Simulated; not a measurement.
**How well does each level of theory give the electronic dielectric constant ε∞ of fluorite CeO₂?**

Reference value: 5.31 (measured, temperature not stated, no zero-point or thermal correction; as tabulated in Toward a consistent prediction of defect chemistry in CeO2 (PMC9835833)).

Q: Which of these levels comes closest to the reference?
A) LDA
B) PBEsol
C) r²SCAN
D) PBE

A: C, r²SCAN

```tsv
level (code)	value	cell (Å³/atom)	difference (%)
LDA	7.72 ± 0.02	12.82	+45
PBE	7.86 ± 0.02	13.59	+48
PBEsol	7.77 ± 0.02	13.11	+46
r²SCAN	6.94	13.39	+31
```

The best agreement in this table is that of r²SCAN (+31 %). PBE (+48 %) misses by most. Every level misses the reference by more than 10 %. Even the nearest is off by 31 %. All 4 levels lie above the reference. Semilocal functionals typically make the gaps of insulators too small, which goes with too large an ε∞.

The measured value isn't corrected to a static lattice, so vibrations enter the comparison.  A ± on a computed value is a rough bar: the spread of its extrapolation, a floor set from checks against published values, or a statistical error. Each level is taken at its own relaxed cell. Cutoffs differ between the levels. The program's density-functional and Hartree–Fock values are scalar-relativistic unless marked +SOC, with PAW data made under PBE.

Differences are worked out from the printed values.
